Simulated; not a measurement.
# BSiH2 (doublet): PBE, r2SCAN, PBE0, B3LYP, BHLYP, wB97M-V, B2PLYP, RPA-PBE over vertical spin and charge gaps, cc-pVTZ

Aim: run BSiH2 (doublet) with these functionals over vertical spin and charge gaps, and hold them against the top wave-function level at the same points.

The runs use an electronic-structure code, Gaussian basis; cc-pVTZ, all electrons in the functionals, frozen cores in the correlation of double hybrids and RPA.

To be run: PBE, r2SCAN, PBE0, B3LYP, BHLYP, wB97M-V, B2PLYP, RPA-PBE, at charge 0, doublet; charge 0, quartet; charge 1, singlet; charge 1, triplet (not every functional at every point).

5 further runs of the same task are left out: 2 for a known fault of the program, 3 set aside as unsound or not needed.

### 1 What is computed

The geometry is a PBE0/def2-TZVP stationary point (not a proven minimum).

4 atoms, charge 0, spin multiplicity 2.

Atoms are counted from 1 here; the program's logs count them from 0.

Bond lengths: Si1–B2 1.925 Å, B2–H3 1.203 Å, B2–H4 1.203 Å. Angles: Si1–B2–H3 121.5°, Si1–B2–H4 121.5°, H3–B2–H4 117.1°.

No dispersion term is added; wB97M-V holds VV10 nonlocal correlation. B3LYP takes the VWN-RPA correlation.

The geometry shown and the zero of energy belong to the point charge 0, doublet. The yardstick, UCCSDT(Q), and other wave-function levels (R restricted, U unrestricted, valence and pair active spaces) come from earlier runs.

### 2 PBE, charge 0, doublet

Contents of in.yaml:

```yaml
crystal:
  periodic: [false, false, false]
  atoms:
    - {symbol: Si, position_ang: [0.000000, 0.000000, 0.634524]}
    - {symbol: B, position_ang: [0.000000, 0.000000, -1.290679]}
    - {symbol: H, position_ang: [0.000000, -1.025810, -1.918468]}
    - {symbol: H, position_ang: [0.000000, 1.025810, -1.918468]}
basis:
  gaussian: {orbitals: cc-pVTZ}
magnetization: {spin_polarized: true, initial_magnetization: 1}
hamiltonian: {xc: {name: PBE}}
output: {orbitals: {seedname: orbitals}}
```

Started as:

```bash
> dft run in.yaml --threads 2 --pin off --events-out ev --progress --plain --max-ram 16896MiB --backend cuda --devices 0, --max-vram 18GiB
```

Output, shortened:

```text
Functional definition: PBE
  name "PBE"
  cite "Perdew, Burke & Ernzerhof, Phys. Rev. Lett. 77, 3865 (1996) doi:10.1103/PhysRevLett.77.3865"
  parent pbe
[...]
607 factors; their error is unknown
[...]
mean field -8578.31124713 eV, -315.2471237437 hartree, gradient 1.2e-5 eV, S^2 0.754208; 5 other end points of the search recorded, 0 dependent functions left out
reference -8578.31127812 eV, -315.2471248827 hartree; 11, 10 occupied and 81, 82 virtual orbitals, 607 factors
Total energy: -8578.31127812 eV, -315.2471248827 hartree
```

Run time: 5.5 s. Hardware: 1 × H100 (card shared with other runs) with 2 threads of AMD EPYC 7R13, shared host; peak host memory 0.8 GiB.

From the report: ⟨S²⟩ of the determinant 0.754 (pure doublet: 0.75).

### 3 PBE, charge 0, quartet

in.yaml, as its differences from that of step 2:

```diff
@@ -9,3 +9,3 @@
   gaussian: {orbitals: cc-pVTZ}
-magnetization: {spin_polarized: true, initial_magnetization: 1}
+magnetization: {spin_polarized: true, initial_magnetization: 3}
 hamiltonian: {xc: {name: PBE}}
```

Same command.

Output, shortened:

```text
Functional definition: PBE
  name "PBE"
  cite "Perdew, Burke & Ernzerhof, Phys. Rev. Lett. 77, 3865 (1996) doi:10.1103/PhysRevLett.77.3865"
  parent pbe
[...]
607 factors; their error is unknown
[...]
mean field -8577.10344884 eV, -315.2027379755 hartree, gradient 5.0e-5 eV, S^2 3.751307; 3 other end points of the search recorded, 0 dependent functions left out
reference -8577.10348260 eV, -315.2027392160 hartree; 12, 9 occupied and 80, 83 virtual orbitals, 607 factors
Total energy: -8577.10348260 eV, -315.2027392160 hartree
```

It took 1.4 s on 1 × H100 (card shared with other runs) with 2 threads of AMD EPYC 7R13, shared host; peak host memory 0.79 GiB.

From the report: ⟨S²⟩ of the determinant 3.751 (pure quartet: 3.75).

From charge 0, doublet: +27.9 kcal/mol.

### 4 PBE, charge 1, singlet

in.yaml, as its differences from that of step 3:

```diff
@@ -9,3 +9,4 @@
   gaussian: {orbitals: cc-pVTZ}
-magnetization: {spin_polarized: true, initial_magnetization: 3}
+total_charge: 1
+magnetization: {spin_polarized: true, initial_magnetization: 0}
 hamiltonian: {xc: {name: PBE}}
```

Started as:

```bash
> dft run in.yaml --threads 1 --pin off --events-out ev --progress --plain --max-ram 2816MiB --backend cpu
```

Output, shortened:

```text
Functional definition: PBE
  name "PBE"
  cite "Perdew, Burke & Ernzerhof, Phys. Rev. Lett. 77, 3865 (1996) doi:10.1103/PhysRevLett.77.3865"
  parent pbe
[...]
607 factors; their error is unknown
[...]
mean field -8569.66766318 eV, -314.9294778925 hartree, gradient 1.8e-5 eV, S^2 0.463929; 16 other end points of the search recorded, 0 dependent functions left out
reference -8569.66769751 eV, -314.9294791542 hartree; 10, 10 occupied and 82, 82 virtual orbitals, 607 factors
Total energy: -8569.66769751 eV, -314.9294791542 hartree
```

Run time: 8 s. Hardware: 1 thread of AMD EPYC 7R13, shared host.

From the report: ⟨S²⟩ of the determinant 0.464 (pure singlet: 0.00).

From charge 0, doublet: +199.3 kcal/mol.

### 5 PBE, charge 1, triplet

in.yaml, as its differences from that of step 4:

```diff
@@ -10,3 +10,3 @@
 total_charge: 1
-magnetization: {spin_polarized: true, initial_magnetization: 0}
+magnetization: {spin_polarized: true, initial_magnetization: 2}
 hamiltonian: {xc: {name: PBE}}
```

Started as:

```bash
> dft run in.yaml --threads 2 --pin off --events-out ev --progress --plain --max-ram 16896MiB --backend cuda --devices 0, --max-vram 18GiB
```

Output, shortened:

```text
Functional definition: PBE
  name "PBE"
  cite "Perdew, Burke & Ernzerhof, Phys. Rev. Lett. 77, 3865 (1996) doi:10.1103/PhysRevLett.77.3865"
  parent pbe
[...]
607 factors; their error is unknown
[...]
mean field -8569.34006672 eV, -314.9174389445 hartree, gradient 1.2e-5 eV, S^2 2.004333; 3 other end points of the search recorded, 0 dependent functions left out
reference -8569.34010237 eV, -314.9174402547 hartree; 11, 9 occupied and 81, 83 virtual orbitals, 607 factors
Total energy: -8569.34010237 eV, -314.9174402547 hartree
```

It took 3 s on 1 × H100 (card shared with other runs) with 2 threads of AMD EPYC 7R13, shared host; peak host memory 0.83 GiB.

From the report: ⟨S²⟩ of the determinant 2.004 (pure triplet: 2.00).

From charge 0, doublet: +206.9 kcal/mol.

### 6 r2SCAN, charge 0, doublet

in.yaml, as its differences from that of step 5:

```diff
@@ -9,5 +9,3 @@
   gaussian: {orbitals: cc-pVTZ}
-total_charge: 1
-magnetization: {spin_polarized: true, initial_magnetization: 2}
-hamiltonian: {xc: {name: PBE}}
-output: {orbitals: {seedname: orbitals}}
+magnetization: {spin_polarized: true, initial_magnetization: 1}
+hamiltonian: {xc: {name: r2SCAN}}
```

Launched as before.

Output, shortened:

```text
Functional definition: r2SCAN
  name "r2SCAN"
  cite "Furness, Kaplan, Ning, Perdew & Sun, J. Phys. Chem. Lett. 11, 8208 (2020) doi:10.1021/acs.jpclett.0c02405"
  cite "Furness, Kaplan, Ning, Perdew & Sun, J. Phys. Chem. Lett. 11, 9248 (2020) doi:10.1021/acs.jpclett.0c03077"
  parent r2scan
[...]
607 factors; their error is unknown
[...]
mean field -8582.28824476 eV, -315.3932757110 hartree, gradient 6.2e-6 eV, S^2 0.757942; 3 other end points of the search recorded, 0 dependent functions left out
reference -8582.28825613 eV, -315.3932761289 hartree; 11, 10 occupied and 81, 82 virtual orbitals, 607 factors
Total energy: -8582.28825613 eV, -315.3932761289 hartree
```

Wall time 3.2 s (1 × H100 (card shared with other runs) with 2 threads of AMD EPYC 7R13, shared host); peak host memory 0.81 GiB.

From the report: ⟨S²⟩ of the determinant 0.758 (pure doublet: 0.75).

### 7 r2SCAN, charge 0, quartet

in.yaml, as its differences from that of step 6:

```diff
@@ -9,3 +9,4 @@
   gaussian: {orbitals: cc-pVTZ}
-magnetization: {spin_polarized: true, initial_magnetization: 1}
+magnetization: {spin_polarized: true, initial_magnetization: 3}
 hamiltonian: {xc: {name: r2SCAN}}
+output: {forces: true}
```

Launched as before.

Output:

```text
Functional definition: r2SCAN
  name "r2SCAN"
  cite "Furness, Kaplan, Ning, Perdew & Sun, J. Phys. Chem. Lett. 11, 8208 (2020) doi:10.1021/acs.jpclett.0c02405"
  cite "Furness, Kaplan, Ning, Perdew & Sun, J. Phys. Chem. Lett. 11, 9248 (2020) doi:10.1021/acs.jpclett.0c03077"
  parent r2scan
  parameter k0 = 0.174
  parameter k1 = 0.065
  parameter a1 = 4.9479
  exchange = r2scan_x(k0 = k0, k1 = k1, a1 = a1)
  correlation = r2scan_c
607 factors; their error is unknown
mean field evaluation 1: about -8576.2038 eV, gradient 2.5e1 eV
mean field evaluation 2: about -8561.1496 eV, gradient 4.5e1 eV
mean field evaluation 4: about -8581.1992 eV, gradient 2.2e0 eV
mean field evaluation 8: about -8581.2474 eV, gradient 3.0e-2 eV
mean field evaluation 16: about -8581.2178 eV, gradient 1.3e-4 eV
mean field -8581.21779093 eV, -315.3539372583 hartree, gradient 2.8e-5 eV, S^2 3.752160; 0 other end points of the search recorded, 0 dependent functions left out
the calculation of the forces begins
reference -8581.21780270 eV, -315.3539376908 hartree; 12, 9 occupied and 80, 83 virtual orbitals, 607 factors
Total energy: -8581.21780270 eV, -315.3539376908 hartree
Atom 0 at     0.000000     0.000000     0.634524 Å, force    -0.000000    -0.000000     0.709866 eV/Å
Atom 1 at     0.000000     0.000000    -1.290679 Å, force     0.000000     0.000000    -1.547479 eV/Å
Atom 2 at     0.000000    -1.025810    -1.918468 Å, force    -0.000000    -0.040573     0.418806 eV/Å
Atom 3 at     0.000000     1.025810    -1.918468 Å, force    -0.000000     0.040573     0.418806 eV/Å
Dipole moment:    -0.000000    -0.000000     0.147431 e Å
```

It took 1.8 s on 1 × H100 (card shared with other runs) with 2 threads of AMD EPYC 7R13, shared host; peak host memory 0.82 GiB.

From the report: ⟨S²⟩ of the determinant 3.752 (pure quartet: 3.75).

From charge 0, doublet: +24.7 kcal/mol.

### 8 r2SCAN, charge 1, singlet

in.yaml, as its differences from that of step 7:

```diff
@@ -9,4 +9,4 @@
   gaussian: {orbitals: cc-pVTZ}
-magnetization: {spin_polarized: true, initial_magnetization: 3}
+total_charge: 1
+magnetization: {spin_polarized: true, initial_magnetization: 0}
 hamiltonian: {xc: {name: r2SCAN}}
-output: {forces: true}
```

Started as:

```bash
> dft run in.yaml --threads 1 --pin off --events-out ev --progress --plain --max-ram 2816MiB --backend cpu
```

Output, shortened:

```text
Functional definition: r2SCAN
  name "r2SCAN"
  cite "Furness, Kaplan, Ning, Perdew & Sun, J. Phys. Chem. Lett. 11, 8208 (2020) doi:10.1021/acs.jpclett.0c02405"
  cite "Furness, Kaplan, Ning, Perdew & Sun, J. Phys. Chem. Lett. 11, 9248 (2020) doi:10.1021/acs.jpclett.0c03077"
  parent r2scan
[...]
607 factors; their error is unknown
[...]
mean field -8573.63687100 eV, -315.0753435895 hartree, gradient 2.2e-5 eV, S^2 0.644011; 13 other end points of the search recorded, 0 dependent functions left out
reference -8573.63688354 eV, -315.0753440503 hartree; 10, 10 occupied and 82, 82 virtual orbitals, 607 factors
Total energy: -8573.63688354 eV, -315.0753440503 hartree
```

Run time: 20 s. Hardware: 1 thread of AMD EPYC 7R13, shared host.

From the report: ⟨S²⟩ of the determinant 0.644 (pure singlet: 0.00). The determinant is far from a pure spin state, so its energy mixes those of several spin states (harmless only where they are near-degenerate, as at dissociation).

From charge 0, doublet: +199.5 kcal/mol.

### 9 r2SCAN, charge 1, triplet

in.yaml, as its differences from that of step 8:

```diff
@@ -10,3 +10,3 @@
 total_charge: 1
-magnetization: {spin_polarized: true, initial_magnetization: 0}
+magnetization: {spin_polarized: true, initial_magnetization: 2}
 hamiltonian: {xc: {name: r2SCAN}}
```

Started as:

```bash
> dft run in.yaml --threads 2 --pin off --events-out ev --progress --plain --max-ram 16896MiB --backend cuda --devices 0, --max-vram 18GiB
```

Output, shortened:

```text
Functional definition: r2SCAN
  name "r2SCAN"
  cite "Furness, Kaplan, Ning, Perdew & Sun, J. Phys. Chem. Lett. 11, 8208 (2020) doi:10.1021/acs.jpclett.0c02405"
  cite "Furness, Kaplan, Ning, Perdew & Sun, J. Phys. Chem. Lett. 11, 9248 (2020) doi:10.1021/acs.jpclett.0c03077"
  parent r2scan
[...]
607 factors; their error is unknown
[...]
mean field -8573.33354851 eV, -315.0641966934 hartree, gradient 2.3e-5 eV, S^2 2.008206; 0 other end points of the search recorded, 0 dependent functions left out
reference -8573.33356121 eV, -315.0641971601 hartree; 11, 9 occupied and 81, 83 virtual orbitals, 607 factors
Total energy: -8573.33356121 eV, -315.0641971601 hartree
```

It took 2.7 s on 1 × H100 (card shared with other runs) with 2 threads of AMD EPYC 7R13, shared host; peak host memory 0.81 GiB.

From the report: ⟨S²⟩ of the determinant 2.008 (pure triplet: 2.00).

From charge 0, doublet: +206.5 kcal/mol.

### 10 PBE0, charge 0, doublet

in.yaml, as its differences from that of step 9:

```diff
@@ -9,4 +9,4 @@
   gaussian: {orbitals: cc-pVTZ}
-total_charge: 1
-magnetization: {spin_polarized: true, initial_magnetization: 2}
-hamiltonian: {xc: {name: r2SCAN}}
+magnetization: {spin_polarized: true, initial_magnetization: 1}
+hamiltonian: {xc: {name: PBE0}}
+output: {orbitals: {seedname: orbitals}}
```

The command is unchanged.

Output, shortened:

```text
Functional definition: PBE0
  name "PBE0"
  cite "Adamo & Barone, J. Chem. Phys. 110, 6158 (1999) doi:10.1063/1.478522"
  cite "Perdew, Burke & Ernzerhof, Phys. Rev. Lett. 77, 3865 (1996) doi:10.1103/PhysRevLett.77.3865"
  parent pbe
[...]
616 factors; their error is unknown
[...]
mean field -8579.22666985 eV, -315.2807649081 hartree, gradient 1.6e-5 eV, S^2 0.755085; 3 other end points of the search recorded, 0 dependent functions left out
reference -8579.22669330 eV, -315.2807657701 hartree; 11, 10 occupied and 81, 82 virtual orbitals, 616 factors
Total energy: -8579.22669330 eV, -315.2807657701 hartree
```

It took 3.6 s on 1 × H100 (card shared with other runs) with 2 threads of AMD EPYC 7R13, shared host; peak host memory 0.8 GiB.

From the report: ⟨S²⟩ of the determinant 0.755 (pure doublet: 0.75).

### 11 PBE0, charge 0, quartet

in.yaml, as its differences from that of step 10:

```diff
@@ -9,4 +9,4 @@
   gaussian: {orbitals: cc-pVTZ}
-magnetization: {spin_polarized: true, initial_magnetization: 1}
+magnetization: {spin_polarized: true, initial_magnetization: 3}
 hamiltonian: {xc: {name: PBE0}}
-output: {orbitals: {seedname: orbitals}}
+output: {forces: true, orbitals: {seedname: orbitals}}
```

Same command.

Output, shortened:

```text
Functional definition: PBE0
  name "PBE0"
  cite "Adamo & Barone, J. Chem. Phys. 110, 6158 (1999) doi:10.1063/1.478522"
  cite "Perdew, Burke & Ernzerhof, Phys. Rev. Lett. 77, 3865 (1996) doi:10.1103/PhysRevLett.77.3865"
  parent pbe
[...]
616 factors; their error is unknown
[...]
mean field -8578.04342857 eV, -315.2372815931 hartree, gradient 4.1e-5 eV, S^2 3.751478; 0 other end points of the search recorded, 0 dependent functions left out
[...]
Total energy: -8578.04345422 eV, -315.2372825360 hartree
Atom 0 at     0.000000     0.000000     0.634524 Å, force    -0.000000    -0.000000     0.718408 eV/Å
Atom 1 at     0.000000     0.000000    -1.290679 Å, force     0.000000    -0.000000    -1.604120 eV/Å
Atom 2 at     0.000000    -1.025810    -1.918468 Å, force    -0.000000    -0.062555     0.442856 eV/Å
Atom 3 at     0.000000     1.025810    -1.918468 Å, force    -0.000000     0.062555     0.442856 eV/Å
Dipole moment:    -0.000000    -0.000000     0.141519 e Å
```

It took 2.2 s on 1 × H100 (card shared with other runs) with 2 threads of AMD EPYC 7R13, shared host; peak host memory 0.82 GiB.

From the report: ⟨S²⟩ of the determinant 3.751 (pure quartet: 3.75).

From charge 0, doublet: +27.3 kcal/mol.

### 12 PBE0, charge 1, singlet

in.yaml, as its differences from that of step 11:

```diff
@@ -9,4 +9,5 @@
   gaussian: {orbitals: cc-pVTZ}
-magnetization: {spin_polarized: true, initial_magnetization: 3}
+total_charge: 1
+magnetization: {spin_polarized: true, initial_magnetization: 0}
 hamiltonian: {xc: {name: PBE0}}
-output: {forces: true, orbitals: {seedname: orbitals}}
+output: {orbitals: {seedname: orbitals}}
```

Started as:

```bash
> dft run in.yaml --threads 1 --pin off --events-out ev --progress --plain --max-ram 2816MiB --backend cpu
```

Output, shortened:

```text
Functional definition: PBE0
  name "PBE0"
  cite "Adamo & Barone, J. Chem. Phys. 110, 6158 (1999) doi:10.1063/1.478522"
  cite "Perdew, Burke & Ernzerhof, Phys. Rev. Lett. 77, 3865 (1996) doi:10.1103/PhysRevLett.77.3865"
  parent pbe
[...]
616 factors; their error is unknown
[...]
mean field -8570.61109199 eV, -314.9641482616 hartree, gradient 1.1e-5 eV, S^2 0.448534; 7 other end points of the search recorded, 0 dependent functions left out
reference -8570.61111792 eV, -314.9641492147 hartree; 10, 10 occupied and 82, 82 virtual orbitals, 616 factors
Total energy: -8570.61111792 eV, -314.9641492147 hartree
```

Wall time 3.7 s (1 thread of AMD EPYC 7R13, shared host).

From the report: ⟨S²⟩ of the determinant 0.449 (pure singlet: 0.00).

From charge 0, doublet: +198.7 kcal/mol.

(Continued in part 2 of 3.)
